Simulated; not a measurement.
With DFT-PBE with PAW potentials, Si₂N₂O in the orthorhombic phase (Cmc2_1; Si on 8b, N on 8b, O on 4a) relaxes to a = 8.963 Å, b = 5.548 Å, c = 4.896 Å. Si has 4 nearest neighbours from 1.64 Å (tetrahedral); N has 3 nearest neighbours from 1.73 Å (trigonal planar); O has 2 nearest neighbours from 1.64 Å (bent). Its formation energy from the elements is -1596 meV/atom, with no fitted shifts.

It is gapped at this level: 4.91 eV (direct). The valence maximum lies at Γ and the conduction minimum at Γ.

Measured, for comparison: gap (eV) 5.40 [optical gap; temperature not stated; as given in arXiv:2009.06932] against 4.91; ΔH_f (eV/atom) -1.96 [room temperature; 298 K; as given in McBride, Gordon, Reno, NASA TM-4513 (1993)] against -1.60. The calculation is for a static lattice.

The first step of the workflow began from a Materials Project structure, measured or hypothetical; the Crystallography Open Database files this formula in space group No. 36, but the cells were not matched. Whether it is the stable phase at ambient conditions was not checked. The PBE relaxation kept the symmetry of its start; its stability against distortions is not shown here. The references are the lowest solids computed at this level, not always the standard phases (solids in place of the gases).

Potentials: the earlier of the program's two PAW sets.
